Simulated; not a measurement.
# BS (doublet): the correlation ladder at distance B1–S2 = 1.980 Å, 6-31G

Aim: climb from Hartree-Fock through coupled cluster and multireference methods for BS (doublet) at one geometry and basis, and see what each rung misses.

Method: 6-31G, core rule «outside noble gas», up to 6 orbitals frozen; program: unnamed code, Gaussian basis.

Plan: UHF; CCSD(T) on ROHF; CCSD(T) on UHF; BCCD(T) on ROHF; CISD; CCSDT(Q) on ROHF; CCSDT(Q) on UHF; CISDTQ; CCSDTQ on ROHF; CCSDTQ on UHF; CASSCF and MRCISD+Q, 3 electrons in 3 orbitals; CASSCF and NEVPT2, 3 electrons in 3 orbitals; CASSCF and MRCISD+Q, 9 electrons in 8 orbitals; CASSCF and NEVPT2, 9 electrons in 8 orbitals; Full CI.

25 further runs of the same task are left out: 2 for a known fault of the program, 14 that didn't finish, 9 set aside as unsound or not needed.

### 1 What is computed

The geometry derives from a PBE0/def2-TZVP stationary point (not a proven minimum). One bond is set to the value named and the two fragments are kept rigid.

2 atoms, charge 0, spin multiplicity 2.

Atoms are counted from 1 here; the program's logs count them from 0.

Bond lengths: B1–S2 1.980 Å.

In the tables R marks a restricted open-shell determinant and U an unrestricted one; 'valence' is the active space of 9 electrons in 8 orbitals; 'pair' is the active space of 3 electrons in 3 orbitals; energies count from the table's Hartree-Fock row.

### 2 UHF

Input file in.yaml:

```yaml
crystal:
  periodic: [false, false, false]
  atoms:
    - {symbol: B, position_ang: [0.000000, 0.000000, 0.000000]}
    - {symbol: S, position_ang: [0.000000, 0.000000, 1.980000]}
basis:
  gaussian: {orbitals: 6-31G}
magnetization: {spin_polarized: true, initial_magnetization: 1}
hamiltonian: {xc: hf}
output: {orbitals: {seedname: orbitals}}
```

Run with:

```sh
$ dft run in.yaml --threads 1 --pin off --events-out ev --progress --plain --max-ram 2393MiB
```

The program printed:

```text
Functional definition: HF
  name "HF"
  cite "Fock, Z. Phys. 61, 126 (1930) doi:10.1007/BF01340294"
  parent pbe
  exchange = exact_x
  correlation = 0
266 factors; integrals over basis functions are off by at most 1.6e-4 eV
mean field evaluation 1: about -11481.9513 eV, gradient 1.6e1 eV
mean field evaluation 2: about -11481.9759 eV, gradient 1.6e1 eV
mean field evaluation 4: about -11484.6447 eV, gradient 2.2e0 eV
mean field evaluation 8: about -11484.8021 eV, gradient 2.7e-1 eV
mean field evaluation 16: about -11484.8144 eV, gradient 1.5e-4 eV
mean field evaluation 32: about -11484.7889 eV, gradient 4.7e-1 eV
mean field evaluation 64: about -11472.6346 eV, gradient 2.3e1 eV
mean field evaluation 96: about -11479.7477 eV, gradient 1.5e1 eV
mean field evaluation 128: about -11474.4200 eV, gradient 1.0e1 eV
mean field evaluation 160: about -11482.7429 eV, gradient 3.8e0 eV
mean field evaluation 192: about -11484.5247 eV, gradient 5.9e-3 eV
mean field evaluation 224: about -11484.8144 eV, gradient 3.0e-4 eV
mean field -11484.81444961 eV, -422.0591463362 hartree, gradient 2.5e-5 eV, S^2 0.798580; 5 other end points of the search recorded, 0 dependent functions left out
reference -11484.81444961 eV, -422.0591463362 hartree; 11, 10 occupied and 11, 12 virtual orbitals, 266 factors
Total energy: -11484.81444961 eV, -422.0591463362 hartree
```

Wall time 0.3 s (1 thread of Arm Neoverse V2, shared host).

From the report: ⟨S²⟩ of the determinant 0.799 (pure doublet: 0.75).

### 3 CCSD(T) on ROHF

Input file in.yaml:

```yaml
crystal:
  periodic: [false, false, false]
  atoms:
    - {symbol: B, position_ang: [0.000000, 0.000000, 0.000000]}
    - {symbol: S, position_ang: [0.000000, 0.000000, 1.980000]}
basis:
  gaussian: {orbitals: 6-31G}
magnetization: {spin_polarized: false, initial_magnetization: 1}
correlation: {method: ccsd_t, electrons: outside_noble_gas}
```

The command is unchanged.

The program printed, cut to the lines that bear on the results:

```text
Functional definition: HF
  name "HF"
  cite "Fock, Z. Phys. 61, 126 (1930) doi:10.1007/BF01340294"
  parent pbe
[...]
266 factors; integrals over basis functions are off by at most 1.6e-4 eV
[...]
mean field -11484.66980822 eV, -422.0538308635 hartree, gradient 2.3e-6 eV, S^2 0.750000; 7 other end points of the search recorded, 0 dependent functions left out
[...]
determinant -11484.66980822 eV, -422.0538308635 hartree, with singles and doubles -11488.08040683 eV, -422.1791680505 hartree
determinant -11484.50129543 eV, -422.0476381325 hartree, with singles and doubles -11487.27920215 eV, -422.1497243215 hartree
determinant -11478.51293101 eV, -421.8275697990 hartree, with singles and doubles -11480.89817991 eV, -421.9152260795 hartree
6 core orbitals not correlated: weight in the atoms' cores, before any rotation towards them, 1.000 or more for the frozen orbitals, at most 0.000 for the correlated occupied ones
reference -11484.66980822 eV, -422.0538308635 hartree; 5, 4 occupied and 11, 12 virtual orbitals, 266 factors
second order -2.85989467 eV of doubles, -0.05547924 eV of singles
cycle   1  -3.41009461 eV  change    5.0e-4 eV  update   3.2e-3
[...]
cycle  10  -3.41286761 eV  change   -2.6e-6 eV  update   6.2e-6
perturbative correction -0.26308587 eV, -0.0096682273 hartree
Total energy: -11488.34576170 eV, -422.1889196620 hartree
```

It took 0.81 s on 1 thread of Arm Neoverse V2, shared host.

From the report: correlation -3.6760 eV; T1 0.068; largest double amplitude 0.09.

### 4 CCSD(T) on UHF

in.yaml: that of step 3 with these lines changed.

```diff
@@ -7,3 +7,3 @@
   gaussian: {orbitals: 6-31G}
-magnetization: {spin_polarized: false, initial_magnetization: 1}
+magnetization: {spin_polarized: true, initial_magnetization: 1}
 correlation: {method: ccsd_t, electrons: outside_noble_gas}
```

Launched as before.

The program printed, cut to the lines that bear on the results:

```text
Functional definition: HF
  name "HF"
  cite "Fock, Z. Phys. 61, 126 (1930) doi:10.1007/BF01340294"
  parent pbe
[...]
266 factors; integrals over basis functions are off by at most 1.6e-4 eV
[...]
mean field -11484.81444961 eV, -422.0591463362 hartree, gradient 5.3e-6 eV, S^2 0.798582; 23 other end points of the search recorded, 0 dependent functions left out
determinant -11484.81444961 eV, -422.0591463362 hartree, with singles and doubles -11488.09359458 eV, -422.1796526914 hartree
determinant -11484.77311706 eV, -422.0576273930 hartree, with singles and doubles -11487.54613368 eV, -422.1595338742 hartree
determinant -11484.70583975 eV, -422.0551549975 hartree, with singles and doubles -11487.97357956 eV, -422.1752422206 hartree
determinant -11484.52465676 eV, -422.0484966454 hartree, with singles and doubles -11487.27951696 eV, -422.1497358906 hartree
[...]
determinant -11481.62965618 eV, -421.9421073365 hartree, with singles and doubles -11484.08952363 eV, -422.0325057979 hartree
determinant -11484.81444961 eV, -422.0591463362 hartree, with singles and doubles -11488.09566669 eV, -422.1797288399 hartree
determinant -11484.77311706 eV, -422.0576273930 hartree, with singles and doubles -11488.00577906 eV, -422.1764255303 hartree
determinant -11484.70583975 eV, -422.0551549975 hartree, with singles and doubles -11488.08161289 eV, -422.1792123723 hartree
6 core orbitals not correlated: weight in the atoms' cores, before any rotation towards them, 1.000 or more for the frozen orbitals, at most 0.000 for the correlated occupied ones
reference -11484.81444961 eV, -422.0591463362 hartree; 5, 4 occupied and 11, 12 virtual orbitals, 266 factors
second order -2.76111876 eV of doubles, -0.00000000 eV of singles
cycle   1  -3.28121891 eV  change   -1.8e-6 eV  update   2.2e-6
perturbative correction -0.24573694 eV, -0.0090306659 hartree
Total energy: -11488.34140545 eV, -422.1887595728 hartree
```

Run time: 2 s. Hardware: 1 thread of Arm Neoverse V2, shared host.

From the report: ⟨S²⟩ of the determinant 0.799 (pure doublet: 0.75); correlation -3.5270 eV; T1 0.060; largest double amplitude 0.09.

### 5 BCCD(T) on ROHF

Input file in.yaml:

```yaml
crystal:
  periodic: [false, false, false]
  atoms:
    - {symbol: B, position_ang: [0.000000, 0.000000, 0.000000]}
    - {symbol: S, position_ang: [0.000000, 0.000000, 1.980000]}
basis:
  gaussian: {orbitals: 6-31G}
magnetization: {spin_polarized: false, initial_magnetization: 1}
correlation: {method: bccd_t, electrons: outside_noble_gas}
```

Same command.

The program printed, cut to the lines that bear on the results:

```text
Functional definition: HF
  name "HF"
  cite "Fock, Z. Phys. 61, 126 (1930) doi:10.1007/BF01340294"
  parent pbe
[...]
266 factors; integrals over basis functions are off by at most 1.6e-4 eV
[...]
mean field -11484.66980822 eV, -422.0538308635 hartree, gradient 2.3e-6 eV, S^2 0.750000; 7 other end points of the search recorded, 0 dependent functions left out
[...]
determinant -11484.66980822 eV, -422.0538308635 hartree, with singles and doubles -11488.08040683 eV, -422.1791680505 hartree
determinant -11484.50129543 eV, -422.0476381325 hartree, with singles and doubles -11487.27920215 eV, -422.1497243215 hartree
determinant -11478.51293101 eV, -421.8275697990 hartree, with singles and doubles -11480.89817991 eV, -421.9152260795 hartree
6 core orbitals not correlated: weight in the atoms' cores, before any rotation towards them, 1.000 or more for the frozen orbitals, at most 0.000 for the correlated occupied ones
reference -11484.66980822 eV, -422.0538308635 hartree; 5, 4 occupied and 11, 12 virtual orbitals, 266 factors
second order -2.85989467 eV of doubles, -0.05547924 eV of singles
cycle   1  -3.27984742 eV  change    1.3e-1 eV  update   7.2e-2
[...]
cycle  14  -3.31351891 eV  change   -1.1e-6 eV  update   4.8e-6
perturbative correction -0.36325666 eV, -0.0133494360 hartree
Total energy: -11488.34658380 eV, -422.1889498735 hartree
```

It took 0.93 s on 1 thread of Arm Neoverse V2, shared host.

From the report: correlation -3.6768 eV; largest double amplitude 0.09.

### 6 CISD

in.yaml: that of step 5 with these lines changed.

```diff
@@ -8,2 +8,2 @@
 magnetization: {spin_polarized: false, initial_magnetization: 1}
-correlation: {method: bccd_t, electrons: outside_noble_gas}
+correlation: {active_space: {ras: {orbitals: [4, 1, 11], electrons: 9, max_holes: 2, max_particles: 2}, fixed_orbitals: true}}
```

Launched as before.

The program printed:

```text
Functional definition: HF
  name "HF"
  cite "Fock, Z. Phys. 61, 126 (1930) doi:10.1007/BF01340294"
  parent pbe
  exchange = exact_x
  correlation = 0
266 factors; integrals over basis functions are off by at most 1.6e-4 eV
mean field evaluation 1: about -11481.9966 eV, gradient 1.9e1 eV
mean field evaluation 2: about -11482.0199 eV, gradient 1.9e1 eV
mean field evaluation 4: about -11484.4681 eV, gradient 1.9e0 eV
mean field evaluation 8: about -11484.6687 eV, gradient 2.1e-1 eV
mean field evaluation 16: about -11481.6763 eV, gradient 2.4e1 eV
mean field evaluation 32: about -11478.5129 eV, gradient 3.2e-3 eV
mean field -11484.66980822 eV, -422.0538308635 hartree, gradient 2.3e-6 eV, S^2 0.750000; 7 other end points of the search recorded, 0 dependent functions left out
reference -11484.66980822 eV, -422.0538308635 hartree; 11, 10 occupied and 11, 12 virtual orbitals, 266 factors
state -11487.91422889 eV, -422.1730611238 hartree
Total energy: -11487.91422889 eV, -422.1730611238 hartree
```

Wall time 0.51 s (1 thread of Arm Neoverse V2, shared host).

From the report: 1,454 determinants.

### 7 CCSDT(Q) on ROHF

in.yaml: that of step 6 with these lines changed.

```diff
@@ -8,2 +8,2 @@
 magnetization: {spin_polarized: false, initial_magnetization: 1}
-correlation: {active_space: {ras: {orbitals: [4, 1, 11], electrons: 9, max_holes: 2, max_particles: 2}, fixed_orbitals: true}}
+correlation: {method: ccsdt_q, electrons: outside_noble_gas}
```

The command is unchanged.

The program printed:

```text
Functional definition: HF
  name "HF"
  cite "Fock, Z. Phys. 61, 126 (1930) doi:10.1007/BF01340294"
  parent pbe
  exchange = exact_x
  correlation = 0
448 factors; integrals over basis functions are off by at most 7.4e-8 eV
mean field evaluation 1: about -11481.9966 eV, gradient 1.9e1 eV
mean field evaluation 2: about -11482.0200 eV, gradient 1.9e1 eV
mean field evaluation 4: about -11484.4683 eV, gradient 1.9e0 eV
mean field evaluation 8: about -11484.6688 eV, gradient 2.1e-1 eV
mean field evaluation 16: about -11481.9966 eV, gradient 1.9e1 eV
mean field evaluation 32: about -11484.5014 eV, gradient 8.3e-7 eV
mean field evaluation 64: about -11484.0238 eV, gradient 8.7e0 eV
mean field evaluation 96: about -11484.0240 eV, gradient 8.7e0 eV
mean field evaluation 128: about -11479.1667 eV, gradient 2.2e-1 eV
mean field evaluation 160: about -11480.9212 eV, gradient 7.0e-3 eV
mean field -11484.66995453 eV, -422.0538362399 hartree, gradient 2.3e-6 eV, S^2 0.750000; 7 other end points of the search recorded, 0 dependent functions left out
mean field evaluation 192: about -11484.5818 eV, gradient 1.1e0 eV
mean field evaluation 224: about -11484.7504 eV, gradient 1.6e0 eV
mean field evaluation 256: about -11484.7600 eV, gradient 5.2e-1 eV
mean field evaluation 288: about -11481.3471 eV, gradient 8.5e0 eV
mean field evaluation 320: about -11484.7428 eV, gradient 6.1e-2 eV
determinant -11484.66995453 eV, -422.0538362399 hartree, with singles and doubles -11488.08053041 eV, -422.1791725919 hartree
determinant -11484.50135536 eV, -422.0476403350 hartree, with singles and doubles -11487.27925411 eV, -422.1497262309 hartree
determinant -11478.51301590 eV, -421.8275729186 hartree, with singles and doubles -11480.89831472 eV, -421.9152310337 hartree
6 core orbitals not correlated: weight in the atoms' cores, before any rotation towards them, 1.000 or more for the frozen orbitals, at most 0.000 for the correlated occupied ones
reference -11484.66995453 eV, -422.0538362399 hartree; 5, 4 occupied and 11, 12 virtual orbitals, 448 factors
second order -2.85994363 eV of doubles, -0.05547852 eV of singles
cycle   1  -2.88937347 eV  change    2.8e-2 eV  update   1.9e-1
cycle   2  -3.31629187 eV  change   -4.3e-1 eV  update   1.3e-1
cycle   3  -3.71420321 eV  change   -4.0e-1 eV  update   6.1e-2
cycle   4  -3.72455832 eV  change   -1.0e-2 eV  update   2.0e-2
cycle   5  -3.71256977 eV  change    1.2e-2 eV  update   1.3e-2
cycle   6  -3.73655408 eV  change   -2.4e-2 eV  update   7.1e-3
cycle   7  -3.74232560 eV  change   -5.8e-3 eV  update   4.8e-3
cycle   8  -3.73843721 eV  change    3.9e-3 eV  update   3.3e-3
cycle   9  -3.74070472 eV  change   -2.3e-3 eV  update   2.0e-3
cycle  10  -3.74279641 eV  change   -2.1e-3 eV  update   1.3e-3
cycle  11  -3.74241683 eV  change    3.8e-4 eV  update   7.4e-4
cycle  12  -3.74285229 eV  change   -4.4e-4 eV  update   4.5e-4
cycle  13  -3.74305939 eV  change   -2.1e-4 eV  update   2.0e-4
cycle  14  -3.74314220 eV  change   -8.3e-5 eV  update   1.1e-4
cycle  15  -3.74330493 eV  change   -1.6e-4 eV  update   5.8e-5
cycle  16  -3.74331608 eV  change   -1.1e-5 eV  update   2.4e-5
cycle  17  -3.74331517 eV  change    9.1e-7 eV  update   1.1e-5
cycle  18  -3.74331230 eV  change    2.9e-6 eV  update   6.1e-6
cycle  19  -3.74330893 eV  change    3.4e-6 eV  update   4.0e-6
cycle  20  -3.74330885 eV  change    8.3e-8 eV  update   2.3e-6
cycle  21  -3.74331097 eV  change   -2.1e-6 eV  update   1.7e-6
cycle  22  -3.74331366 eV  change   -2.7e-6 eV  update   1.2e-6
cycle  23  -3.74331415 eV  change   -5.0e-7 eV  update   8.2e-7
cycle  24  -3.74331457 eV  change   -4.2e-7 eV  update   6.2e-7
perturbative correction 0.03070178 eV, 0.0011282694 hartree
Total energy: -11488.38256732 eV, -422.1902722435 hartree
```

Run time: 3.5 s. Hardware: 1 thread of Arm Neoverse V2, shared host.

From the report: correlation -3.7126 eV; T1 0.066; largest double amplitude 0.12.

### 8 CCSDT(Q) on UHF

in.yaml: that of step 7 with these lines changed.

```diff
@@ -7,3 +7,3 @@
   gaussian: {orbitals: 6-31G}
-magnetization: {spin_polarized: false, initial_magnetization: 1}
+magnetization: {spin_polarized: true, initial_magnetization: 1}
 correlation: {method: ccsdt_q, electrons: outside_noble_gas}
```

Launched as before.

The program printed, cut to the lines that bear on the results:

```text
Functional definition: HF
  name "HF"
  cite "Fock, Z. Phys. 61, 126 (1930) doi:10.1007/BF01340294"
  parent pbe
[...]
448 factors; integrals over basis functions are off by at most 7.4e-8 eV
[...]
mean field -11484.81459658 eV, -422.0591517374 hartree, gradient 5.3e-6 eV, S^2 0.798589; 23 other end points of the search recorded, 0 dependent functions left out
determinant -11484.81459658 eV, -422.0591517374 hartree, with singles and doubles -11488.09371727 eV, -422.1796572000 hartree
determinant -11484.77320887 eV, -422.0576307672 hartree, with singles and doubles -11487.54626182 eV, -422.1595385833 hartree
determinant -11484.70596290 eV, -422.0551595233 hartree, with singles and doubles -11487.97368805 eV, -422.1752462077 hartree
determinant -11484.52471515 eV, -422.0484987912 hartree, with singles and doubles -11487.27956864 eV, -422.1497377897 hartree
[...]
determinant -11484.81459658 eV, -422.0591517374 hartree, with singles and doubles -11488.09579122 eV, -422.1797334164 hartree
determinant -11484.77320887 eV, -422.0576307672 hartree, with singles and doubles -11488.00591733 eV, -422.1764306118 hartree
determinant -11484.70596290 eV, -422.0551595233 hartree, with singles and doubles -11488.08173672 eV, -422.1792169231 hartree
6 core orbitals not correlated: weight in the atoms' cores, before any rotation towards them, 1.000 or more for the frozen orbitals, at most 0.000 for the correlated occupied ones
reference -11484.81459658 eV, -422.0591517374 hartree; 5, 4 occupied and 11, 12 virtual orbitals, 448 factors
second order -2.76117612 eV of doubles, -0.00000000 eV of singles
cycle   1  -2.78754541 eV  change   -2.6e-2 eV  update   1.8e-1
[...]
cycle  24  -3.59725723 eV  change   -4.4e-7 eV  update   5.1e-7
perturbative correction -0.01863905 eV, -0.0006849723 hartree
Total energy: -11488.43049286 eV, -422.1920334747 hartree
```

It took 4.9 s on 1 thread of Arm Neoverse V2, shared host.

From the report: ⟨S²⟩ of the determinant 0.799 (pure doublet: 0.75); correlation -3.6159 eV; T1 0.059; largest double amplitude 0.12.

### 9 CISDTQ

Input file in.yaml:

```yaml
crystal:
  periodic: [false, false, false]
  atoms:
    - {symbol: B, position_ang: [0.000000, 0.000000, 0.000000]}
    - {symbol: S, position_ang: [0.000000, 0.000000, 1.980000]}
basis:
  gaussian: {orbitals: 6-31G}
magnetization: {spin_polarized: false, initial_magnetization: 1}
correlation: {active_space: {ras: {orbitals: [4, 1, 11], electrons: 9, max_holes: 4, max_particles: 4}, fixed_orbitals: true}}
```

Same command.

The program printed:

```text
Functional definition: HF
  name "HF"
  cite "Fock, Z. Phys. 61, 126 (1930) doi:10.1007/BF01340294"
  parent pbe
  exchange = exact_x
  correlation = 0
266 factors; integrals over basis functions are off by at most 1.6e-4 eV
mean field evaluation 1: about -11481.9966 eV, gradient 1.9e1 eV
mean field evaluation 2: about -11482.0199 eV, gradient 1.9e1 eV
mean field evaluation 4: about -11484.4681 eV, gradient 1.9e0 eV
mean field evaluation 8: about -11484.6687 eV, gradient 2.1e-1 eV
mean field evaluation 16: about -11481.6763 eV, gradient 2.4e1 eV
mean field evaluation 32: about -11478.5129 eV, gradient 3.2e-3 eV
mean field -11484.66980822 eV, -422.0538308635 hartree, gradient 2.3e-6 eV, S^2 0.750000; 7 other end points of the search recorded, 0 dependent functions left out
reference -11484.66980822 eV, -422.0538308635 hartree; 11, 10 occupied and 11, 12 virtual orbitals, 266 factors
state -11488.37384733 eV, -422.1899517898 hartree
Total energy: -11488.37384733 eV, -422.1899517898 hartree
```

It took 3.1 s on 1 thread of Arm Neoverse V2, shared host.

From the report: 130,958 determinants.

### 10 CCSDTQ on ROHF

in.yaml: that of step 9 with these lines changed.

```diff
@@ -8,2 +8,2 @@
 magnetization: {spin_polarized: false, initial_magnetization: 1}
-correlation: {active_space: {ras: {orbitals: [4, 1, 11], electrons: 9, max_holes: 4, max_particles: 4}, fixed_orbitals: true}}
+correlation: {method: ccsdtq, electrons: outside_noble_gas}
```

Launched as before.

The program printed, cut to the lines that bear on the results:

```text
Functional definition: HF
  name "HF"
  cite "Fock, Z. Phys. 61, 126 (1930) doi:10.1007/BF01340294"
  parent pbe
[...]
448 factors; integrals over basis functions are off by at most 7.4e-8 eV
[...]
mean field -11484.66995453 eV, -422.0538362399 hartree, gradient 2.3e-6 eV, S^2 0.750000; 7 other end points of the search recorded, 0 dependent functions left out
[...]
determinant -11484.66995453 eV, -422.0538362399 hartree, with singles and doubles -11488.08053041 eV, -422.1791725919 hartree
determinant -11484.50135536 eV, -422.0476403350 hartree, with singles and doubles -11487.27925411 eV, -422.1497262309 hartree
determinant -11478.51301590 eV, -421.8275729186 hartree, with singles and doubles -11480.89831472 eV, -421.9152310337 hartree
6 core orbitals not correlated: weight in the atoms' cores, before any rotation towards them, 1.000 or more for the frozen orbitals, at most 0.000 for the correlated occupied ones
reference -11484.66995453 eV, -422.0538362399 hartree; 5, 4 occupied and 11, 12 virtual orbitals, 448 factors
second order -2.85994363 eV of doubles, -0.05547852 eV of singles
cycle   1  -2.88937347 eV  change    2.8e-2 eV  update   1.9e-1
[...]
cycle  28  -3.74707456 eV  change    3.6e-7 eV  update   4.1e-7
Total energy: -11488.41702908 eV, -422.1915386901 hartree
```

Wall time 28 s (1 thread of Arm Neoverse V2, shared host); peak memory 0.3 GiB.

From the report: correlation -3.7471 eV; T1 0.062; largest double amplitude 0.12.

(Part 1 of 2 ends here.)
